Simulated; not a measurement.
# CH3N (triplet): trial inputs and their diagnosis at a displaced geometry (v2)

2 inputs are run for CH3N (triplet) as typed; the log has to tell whether the result can be used and what must change.

Computed with an electronic-structure code, Gaussian basis. Level: the settings change from run to run.

22 further runs of the same task are left out: 10 that didn't finish, 12 set aside as unsound or not needed. Runs told in other sessions of the task aren't counted.

### Step 1. The geometry

The geometry is a PBE0/def2-TZVP stationary point (not a proven minimum) with its atoms shifted at random (size 0.100 Å).

5 atoms, charge 0, spin multiplicity 3.

Atoms are counted from 1 here; the program's logs count them from 0.

Bond lengths: N1–C2 1.238 Å, C2–H3 1.159 Å, C2–H4 1.141 Å, C2–H5 1.156 Å. Angles: N1–C2–H3 113.6°, N1–C2–H4 119.5°, N1–C2–H5 112.6°, H3–C2–H4 98.7°, H3–C2–H5 99.2°, H4–C2–H5 110.5°.

### Step 2. Attempt 1

The input, in.yaml:

```yaml
crystal:
  periodic: [false, false, false]
  atoms:
    - {symbol: N, position_ang: [-0.692145, 0.010771, 0.004357]}
    - {symbol: C, position_ang: [0.546252, 0.005923, 0.002782]}
    - {symbol: H, position_ang: [1.005678, -1.058362, -0.003995]}
    - {symbol: H, position_ang: [1.111643, 0.432940, 0.897006]}
    - {symbol: H, position_ang: [0.991791, 0.405156, -0.986709]}
basis:
  gaussian: {orbitals: cc-pVDZ}
magnetization: {spin_polarized: false, initial_magnetization: 10}
hamiltonian: {xc: hf}
scf: {lower_state_search: full}
output: {orbitals: {seedname: orbitals}}
```

The run is started by

```
dft run in.yaml --threads 1 --pin off --events-out ev --progress --plain --max-ram 2393MiB
```

The program printed:

```text
Functional definition: HF
  name "HF"
  cite "Fock, Z. Phys. 61, 126 (1930) doi:10.1007/BF01340294"
  parent pbe
  exchange = exact_x
  correlation = 0
395 factors; integrals over basis functions are off by at most 1.0e-3 eV
mean field evaluation 1: about -2500.7506 eV, gradient 3.4e1 eV
mean field evaluation 2: about -2500.7723 eV, gradient 3.4e1 eV
mean field evaluation 4: about -2509.1262 eV, gradient 2.3e0 eV
mean field evaluation 8: about -2509.2014 eV, gradient 6.2e-4 eV
mean field evaluation 16: about -2425.2387 eV, gradient 9.4e1 eV
mean field evaluation 32: about -2116.8492 eV, gradient 1.1e2 eV
mean field evaluation 64: about -2509.2014 eV, gradient 1.4e-5 eV
mean field evaluation 96: about -2509.2014 eV, gradient 1.9e-5 eV
a density is far from that of the atoms, so the factors are made again for it
439 factors; integrals over basis functions are off by at most 9.4e-4 eV
mean field -2509.20213370 eV, -92.2114776153 hartree, gradient 2.3e-5 eV, S^2 30.000000; 0 other end points of the search recorded, 0 dependent functions left out
reference -2509.20213370 eV, -92.2114776153 hartree; 13, 3 occupied and 30, 40 virtual orbitals, 439 factors
Total energy: -2509.20213370 eV, -92.2114776153 hartree
```

Wall time 0.57 s (1 thread of Intel Xeon at 2.60GHz, shared host).

Diagnosis: The run converged, which proves nothing about the input. Far too many unpaired electrons are asked for. Its energy belongs to the state of multiplicity 11, not to the triplet that was meant. Fix: set initial_magnetization to that of the wanted state.

[end of part 1 of 2]
